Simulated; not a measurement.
# SiPHO (singlet): one geometry, many settings at a displaced geometry (v1)

Aim: run SiPHO (singlet) at one geometry under a spread of methods and options, and see what each costs and gives.

Computed with an electronic-structure code, Gaussian basis. Level: the settings change from run to run.

12 further runs of the same task are left out: 5 that didn't finish, 7 set aside as unsound or not needed.

**1. The system**

The geometry is a PBE0/def2-TZVP stationary point (not a proven minimum) with its atoms shifted at random (size 0.040 Å).

4 atoms, charge 0, spin multiplicity 1.

Atoms are counted from 1 here; the program's logs count them from 0.

Bond lengths: O1–Si2 1.521 Å, Si2–P3 2.097 Å, P3–H4 1.387 Å. Angles: O1–Si2–P3 178.2°, Si2–P3–H4 78.9°.

**2. BCCD on RHF/STO-3G**

Input file in.yaml:

```yaml
crystal:
  periodic: [false, false, false]
  atoms:
    - {symbol: O, position_ang: [-0.018146, 0.011469, 2.078290]}
    - {symbol: Si, position_ang: [-0.018980, -0.024087, 0.558132]}
    - {symbol: P, position_ang: [0.028984, -0.027379, -1.538099]}
    - {symbol: H, position_ang: [-0.073792, 1.330492, -1.275957]}
basis:
  gaussian: {orbitals: STO-3G}
magnetization: {spin_polarized: false}
hamiltonian: {pseudopotentials: {relativity: scalar}}
correlation: {method: bccd, electrons: all}
scf: {lower_state_search: off}
output: {forces: true}
```

Command:

```
> dft run in.yaml --threads 1 --pin off --events-out ev --progress --plain --max-ram 2393MiB
```

Output (excerpt; [...] marks lines left out):

```text
Functional definition: HF
  name "HF"
  cite "Fock, Z. Phys. 61, 126 (1930) doi:10.1007/BF01340294"
  parent pbe
[...]
276 factors; integrals over basis functions are off by at most 3.7e-5 eV
[...]
mean field -18991.67923057 eV, -697.9313387010 hartree, gradient 2.9e-6 eV, S^2 0.000000; 0 other end points of the search recorded, 0 dependent functions left out; unrestricted orbitals would lower it
reference -18991.67923057 eV, -697.9313387010 hartree; 19, 19 occupied and 5, 5 virtual orbitals, 276 factors
second order -4.97428901 eV of doubles, -0.00000000 eV of singles
cycle   1  -3.62675998 eV  change     1.3e0 eV  update   2.3e-1
[...]
cycle  15  -4.90255913 eV  change   -2.9e-6 eV  update   3.2e-6
[...]
Total energy: -18996.58178970 eV, -698.1115044260 hartree
Relativity: scalar
Atom 0 at    -0.018146     0.011469     2.078290 Å, force     0.006051     0.004689     1.472906 eV/Å
Atom 1 at    -0.018980    -0.024087     0.558132 Å, force     0.035670    -0.487028    -1.889327 eV/Å
Atom 2 at     0.028984    -0.027379    -1.538099 Å, force     0.038426    -0.798216     0.946131 eV/Å
Atom 3 at    -0.073792     1.330492    -1.275957 Å, force    -0.080147     1.280555    -0.529710 eV/Å
Dipole moment:    -0.007220     0.017443     0.025639 e Å
Checks for a lower state left out: starts, cluster_reference, orbital_swaps, neighbouring_geometries, increment
```

Wall time 4.4 s (1 thread of Intel Xeon at 2.50GHz, shared host).

From the report: correlation -4.9026 eV; largest double amplitude 0.06.

**3. MP2 on RHF/6-31G***

Edit in.yaml of step 2 so:

```diff
@@ -8,7 +8,5 @@
 basis:
-  gaussian: {orbitals: STO-3G}
+  gaussian: {orbitals: "6-31G*"}
 magnetization: {spin_polarized: false}
-hamiltonian: {pseudopotentials: {relativity: scalar}}
-correlation: {method: bccd, electrons: all}
-scf: {lower_state_search: off}
+correlation: {method: mp2, electrons: valence}
 output: {forces: true}
```

The command is unchanged.

Output (excerpt; [...] marks lines left out):

```text
Functional definition: HF
  name "HF"
  cite "Fock, Z. Phys. 61, 126 (1930) doi:10.1007/BF01340294"
  parent pbe
[...]
489 factors; integrals over basis functions are off by at most 1.1e-3 eV
[...]
mean field -19184.75905240 eV, -705.0268912788 hartree, gradient 1.1e-6 eV, S^2 0.000000; 1 other end points of the search recorded, 0 dependent functions left out
11 core orbitals not correlated: weight in the atoms' cores, before any rotation towards them, 1.000 or more for the frozen orbitals, at most 0.000 for the correlated occupied ones
reference -19184.75905240 eV, -705.0268912788 hartree; 8, 8 occupied and 36, 36 virtual orbitals, 489 factors
second order -10.24640597 eV of doubles, -0.00000000 eV of singles
[...]
Total energy: -19195.00545837 eV, -705.4034397530 hartree
Atom 0 at    -0.018146     0.011469     2.078290 Å, force    -0.016025    -0.035248     1.078148 eV/Å
Atom 1 at    -0.018980    -0.024087     0.558132 Å, force     0.049432    -0.059515    -1.575683 eV/Å
Atom 2 at     0.028984    -0.027379    -1.538099 Å, force     0.049512    -1.049184     0.489470 eV/Å
Atom 3 at    -0.073792     1.330492    -1.275957 Å, force    -0.082920     1.143947     0.008065 eV/Å
Dipole moment:    -0.012467     0.088015    -0.268430 e Å
```

Wall time 3.4 s (1 thread of Intel Xeon at 2.50GHz, shared host).

**4. CISD/cc-pVDZ**

Edit in.yaml of step 3 so:

```diff
@@ -8,5 +8,5 @@
 basis:
-  gaussian: {orbitals: "6-31G*"}
-magnetization: {spin_polarized: false}
-correlation: {method: mp2, electrons: valence}
+  gaussian: {orbitals: cc-pVDZ}
+correlation: {active_space: {ras: {orbitals: [8, 0, 36], electrons: 16, max_holes: 2, max_particles: 2}, fixed_orbitals: true}}
+accuracy: high
 output: {forces: true}
```

The command is unchanged.

Output (excerpt; [...] marks lines left out):

```text
Functional definition: HF
  name "HF"
  cite "Fock, Z. Phys. 61, 126 (1930) doi:10.1007/BF01340294"
  parent pbe
[...]
1131 factors; integrals over basis functions are off by at most 3.2e-9 eV
[...]
mean field -19185.90136152 eV, -705.0688703647 hartree, gradient 3.0e-8 eV, S^2 0.000000; 1 other end points of the search recorded, 0 dependent functions left out
reference -19185.90136152 eV, -705.0688703647 hartree; 19, 19 occupied and 36, 36 virtual orbitals, 1131 factors
state -19195.81020982 eV, -705.4330138234 hartree
[...]
Total energy: -19195.81020982 eV, -705.4330138234 hartree
Atom 0 at    -0.018146     0.011469     2.078290 Å, force    -0.034927    -0.025431     0.402624 eV/Å
Atom 1 at    -0.018980    -0.024087     0.558132 Å, force     0.074341    -0.047907    -0.705174 eV/Å
Atom 2 at     0.028984    -0.027379    -1.538099 Å, force     0.051130    -1.167767     0.214447 eV/Å
Atom 3 at    -0.073792     1.330492    -1.275957 Å, force    -0.090544     1.241106     0.088103 eV/Å
Dipole moment:    -0.012930     0.072012    -0.367605 e Å
```

It took 22 s on 1 thread of Intel Xeon at 2.50GHz, shared host; peak memory 0.26 GiB.

From the report: 118,801 determinants.

**5. HF/6-31G**

Input file in.yaml:

```yaml
crystal:
  periodic: [false, false, false]
  atoms:
    - {symbol: O, position_ang: [-0.018146, 0.011469, 2.078290]}
    - {symbol: Si, position_ang: [-0.018980, -0.024087, 0.558132]}
    - {symbol: P, position_ang: [0.028984, -0.027379, -1.538099]}
    - {symbol: H, position_ang: [-0.073792, 1.330492, -1.275957]}
basis:
  gaussian: {orbitals: 6-31G}
magnetization: {spin_polarized: false}
hamiltonian: {xc: hf}
output: {forces: true, orbitals: {seedname: orbitals}}
```

Launched as before.

Output (excerpt; [...] marks lines left out):

```text
Functional definition: HF
  name "HF"
  cite "Fock, Z. Phys. 61, 126 (1930) doi:10.1007/BF01340294"
  parent pbe
[...]
388 factors; integrals over basis functions are off by at most 2.3e-4 eV
[...]
mean field -19181.24934794 eV, -704.8979120192 hartree, gradient 4.0e-5 eV, S^2 0.000000; 0 other end points of the search recorded, 0 dependent functions left out
[...]
reference -19181.24934794 eV, -704.8979120192 hartree; 19, 19 occupied and 18, 18 virtual orbitals, 388 factors
Total energy: -19181.24934794 eV, -704.8979120192 hartree
Atom 0 at    -0.018146     0.011469     2.078290 Å, force    -0.015725     0.046714     2.195804 eV/Å
Atom 1 at    -0.018980    -0.024087     0.558132 Å, force     0.020477    -0.486915    -0.477990 eV/Å
Atom 2 at     0.028984    -0.027379    -1.538099 Å, force     0.099061    -1.142462    -1.334425 eV/Å
Atom 3 at    -0.073792     1.330492    -1.275957 Å, force    -0.103813     1.582663    -0.383388 eV/Å
Dipole moment:    -0.018456     0.095218    -0.368683 e Å
```

Wall time 1.8 s (1 thread of Intel Xeon at 2.50GHz, shared host).

**6. CCSD(T)/cc-pVDZ**

Edit in.yaml of step 5 so:

```diff
@@ -8,5 +8,7 @@
 basis:
-  gaussian: {orbitals: 6-31G}
-magnetization: {spin_polarized: false}
-hamiltonian: {xc: hf}
-output: {forces: true, orbitals: {seedname: orbitals}}
+  gaussian: {orbitals: cc-pVDZ}
+magnetization: {spin_polarized: true, initial_magnetization: 0}
+hamiltonian: {xc: {name: PBE}}
+correlation: {method: ccsd_t, electrons: valence}
+accuracy: high
+output: {forces: true}
```

Same command.

Output (excerpt; [...] marks lines left out):

```text
Functional definition: PBE
  name "PBE"
  cite "Perdew, Burke & Ernzerhof, Phys. Rev. Lett. 77, 3865 (1996) doi:10.1103/PhysRevLett.77.3865"
  parent pbe
[...]
1131 factors; integrals over basis functions are off by at most 3.2e-9 eV
[...]
mean field -19218.44021947 eV, -706.2646513388 hartree, gradient 1.3e-8 eV, S^2 0.000000; 2 other end points of the search recorded, 0 dependent functions left out
11 core orbitals not correlated: weight in the atoms' cores, before any rotation towards them, 1.000 or more for the frozen orbitals, at most 0.000 for the correlated occupied ones
reference -19184.87909105 eV, -705.0313026180 hartree; 8, 8 occupied and 36, 36 virtual orbitals, 1131 factors
second order -12.05638903 eV of doubles, -0.71368372 eV of singles
cycle   1  -11.07717547 eV  change     1.6e0 eV  update   2.2e-1
[...]
cycle  24  -12.04718650 eV  change   -1.4e-9 eV  update   1.7e-9
perturbative correction -0.64462875 eV, -0.0236896697 hartree
[...]
Total energy: -19197.57090630 eV, -705.4977182257 hartree
Atom 0 at    -0.018146     0.011469     2.078290 Å, force    -0.027462    -0.015307     1.824858 eV/Å
Atom 1 at    -0.018980    -0.024087     0.558132 Å, force     0.050382    -0.016989    -1.687580 eV/Å
Atom 2 at     0.028984    -0.027379    -1.538099 Å, force     0.082214    -1.380446    -0.294901 eV/Å
Atom 3 at    -0.073792     1.330492    -1.275957 Å, force    -0.105134     1.412742     0.157623 eV/Å
Dipole moment:    -0.010310     0.069868    -0.333228 e Å
```

Run time: 67 s. Hardware: 1 thread of Intel Xeon at 2.50GHz, shared host; peak memory 0.35 GiB.

From the report: ⟨S²⟩ of the determinant 0.000 (pure singlet: 0.00); correlation -12.6918 eV; T1 0.019; largest double amplitude 0.07. The orbitals are Kohn-Sham ones, so correlation energy and T1 don't compare with those on Hartree-Fock orbitals.

**7. HF/cc-pVDZ**

Edit in.yaml of step 6 so:

```diff
@@ -10,5 +10,3 @@
 magnetization: {spin_polarized: true, initial_magnetization: 0}
-hamiltonian: {xc: {name: PBE}}
-correlation: {method: ccsd_t, electrons: valence}
-accuracy: high
-output: {forces: true}
+hamiltonian: {xc: hf}
+output: {forces: true, orbitals: {seedname: orbitals}}
```

Launched as before.

Output (excerpt; [...] marks lines left out):

```text
Functional definition: HF
  name "HF"
  cite "Fock, Z. Phys. 61, 126 (1930) doi:10.1007/BF01340294"
  parent pbe
[...]
551 factors; integrals over basis functions are off by at most 1.2e-3 eV
[...]
mean field -19185.90123796 eV, -705.0688658242 hartree, gradient 1.7e-5 eV, S^2 0.000000; 0 other end points of the search recorded, 0 dependent functions left out
[...]
reference -19185.90123796 eV, -705.0688658242 hartree; 19, 19 occupied and 36, 36 virtual orbitals, 551 factors
Total energy: -19185.90123796 eV, -705.0688658242 hartree
Atom 0 at    -0.018146     0.011469     2.078290 Å, force    -0.042654    -0.027898    -1.099091 eV/Å
Atom 1 at    -0.018980    -0.024087     0.558132 Å, force     0.096500    -0.147261     0.621566 eV/Å
Atom 2 at     0.028984    -0.027379    -1.538099 Å, force     0.031572    -1.047931     0.513102 eV/Å
Atom 3 at    -0.073792     1.330492    -1.275957 Å, force    -0.085419     1.223091    -0.035577 eV/Å
Dipole moment:    -0.015557     0.078838    -0.436393 e Å
```

Wall time 7.6 s (1 thread of Intel Xeon at 2.50GHz, shared host).

From the report: ⟨S²⟩ of the determinant 0.000 (pure singlet: 0.00).

**8. HF/cc-pVDZ**

Edit in.yaml of step 7 so:

```diff
@@ -9,4 +9,5 @@
   gaussian: {orbitals: cc-pVDZ}
-magnetization: {spin_polarized: true, initial_magnetization: 0}
-hamiltonian: {xc: hf}
-output: {forces: true, orbitals: {seedname: orbitals}}
+magnetization: {spin_polarized: false}
+hamiltonian: {xc: hf, pseudopotentials: {relativity: none}}
+accuracy: high
+output: {orbitals: {seedname: orbitals}}
```

Launched as before.

Output:

```text
Functional definition: HF
  name "HF"
  cite "Fock, Z. Phys. 61, 126 (1930) doi:10.1007/BF01340294"
  parent pbe
  exchange = exact_x
  correlation = 0
1131 factors; integrals over basis functions are off by at most 3.2e-9 eV
mean field evaluation 1: about -19181.7867 eV, gradient 4.3e1 eV
mean field evaluation 2: about -19181.8248 eV, gradient 4.3e1 eV
mean field evaluation 4: about -19185.8441 eV, gradient 2.9e0 eV
mean field evaluation 8: about -19185.9011 eV, gradient 1.3e-1 eV
mean field evaluation 16: about -19185.9014 eV, gradient 3.0e-8 eV
mean field -19185.90136152 eV, -705.0688703647 hartree, gradient 3.0e-8 eV, S^2 0.000000; 0 other end points of the search recorded, 0 dependent functions left out
reference -19185.90136152 eV, -705.0688703647 hartree; 19, 19 occupied and 36, 36 virtual orbitals, 1131 factors
Total energy: -19185.90136152 eV, -705.0688703647 hartree
```

It took 5.5 s on 1 thread of Intel Xeon at 2.50GHz, shared host.

**9. CCSD(T) on RHF/def2-mTZVP**

Edit in.yaml of step 8 so:

```diff
@@ -8,6 +8,4 @@
 basis:
-  gaussian: {orbitals: cc-pVDZ}
+  gaussian: {orbitals: def2-mTZVP}
 magnetization: {spin_polarized: false}
-hamiltonian: {xc: hf, pseudopotentials: {relativity: none}}
-accuracy: high
-output: {orbitals: {seedname: orbitals}}
+correlation: {method: ccsd_t, electrons: outside_noble_gas}
```

Launched as before.

Output (excerpt; [...] marks lines left out):

```text
Functional definition: HF
  name "HF"
  cite "Fock, Z. Phys. 61, 126 (1930) doi:10.1007/BF01340294"
  parent pbe
[...]
601 factors; integrals over basis functions are off by at most 1.1e-3 eV
[...]
mean field -19186.77873381 eV, -705.1011132016 hartree, gradient 2.0e-6 eV, S^2 0.000000; 1 other end points of the search recorded, 0 dependent functions left out
11 core orbitals not correlated: weight in the atoms' cores, before any rotation towards them, 1.000 or more for the frozen orbitals, at most 0.000 for the correlated occupied ones
reference -19186.77873381 eV, -705.1011132016 hartree; 8, 8 occupied and 52, 52 virtual orbitals, 601 factors
second order -10.94520177 eV of doubles, -0.00000000 eV of singles
cycle   1  -10.69583654 eV  change    2.5e-1 eV  update   1.5e-1
[...]
cycle  11  -11.29985808 eV  change    8.0e-6 eV  update   1.2e-5
perturbative correction -0.58327770 eV, -0.0214350602 hartree
Total energy: -19198.66186959 eV, -705.5378103870 hartree
```

Run time: 11 s. Hardware: 1 thread of Intel Xeon at 2.50GHz, shared host.

From the report: correlation -11.8831 eV; T1 0.026; largest double amplitude 0.08.

**10. MP2 on RHF/6-31G**

Edit in.yaml of step 9 so:

```diff
@@ -8,4 +8,7 @@
 basis:
-  gaussian: {orbitals: def2-mTZVP}
+  gaussian: {orbitals: 6-31G}
 magnetization: {spin_polarized: false}
-correlation: {method: ccsd_t, electrons: outside_noble_gas}
+hamiltonian: {pseudopotentials: {relativity: scalar}}
+correlation: {method: mp2, electrons: all}
+scf: {lower_state_search: light}
+output: {forces: true}
```

Launched as before.

Output (excerpt; [...] marks lines left out):

```text
Functional definition: HF
  name "HF"
  cite "Fock, Z. Phys. 61, 126 (1930) doi:10.1007/BF01340294"
  parent pbe
[...]
394 factors; integrals over basis functions are off by at most 2.3e-4 eV
[...]
mean field -19217.34595745 eV, -706.2244379513 hartree, gradient 1.3e-6 eV, S^2 0.000000; 1 other end points of the search recorded, 0 dependent functions left out
reference -19217.34595745 eV, -706.2244379513 hartree; 19, 19 occupied and 18, 18 virtual orbitals, 394 factors
second order -7.35319464 eV of doubles, -0.00000000 eV of singles
[...]
Total energy: -19224.69915209 eV, -706.4946628702 hartree
Relativity: scalar
Atom 0 at    -0.018146     0.011469     2.078290 Å, force    -0.004668     0.046624     5.180624 eV/Å
Atom 1 at    -0.018980    -0.024087     0.558132 Å, force    -0.006462    -0.330542    -3.384601 eV/Å
Atom 2 at     0.028984    -0.027379    -1.538099 Å, force     0.149218    -1.675338    -1.648147 eV/Å
Atom 3 at    -0.073792     1.330492    -1.275957 Å, force    -0.138088     1.959256    -0.147876 eV/Å
Dipole moment:    -0.012699     0.090724    -0.198290 e Å
```

Run time: 4 s. Hardware: 1 thread of Intel Xeon at 2.50GHz, shared host.

**11. All runs side by side**

```csv
level,correlated,functions,energy (eV),time
BCCD on RHF/STO-3G (relativity set),all,24,-18996.5818,4.4 s
MP2 on RHF/6-31G*,valence,55,-19195.0055,3.4 s
CISD/cc-pVDZ,outside noble gas,55,-19195.8102,22 s
HF/6-31G,,37,-19181.2493,1.8 s
CCSD(T)/cc-pVDZ (on PBE orbitals),valence,55,-19197.5709,67 s
HF/cc-pVDZ,,55,-19185.9012,7.6 s
HF/cc-pVDZ,,55,-19185.9014,5.5 s
CCSD(T) on RHF/def2-mTZVP,outside noble gas,71,-19198.6619,11 s
MP2 on RHF/6-31G (relativity set),all,37,-19224.6992,4 s
```

**12. Summary of results**

```
quantity                                    value
    runs                                        9
quickest                          HF/6-31G, 1.8 s
 slowest  CCSD(T)/cc-pVDZ (on PBE orbitals), 67 s
```

What this shows: Total energies in different bases, with other cores or another treatment of relativity can't be set against each other. CCSD(T)/cc-pVDZ (on PBE orbitals) took 38 times as long as HF/6-31G; the jobs differ in more than the method.
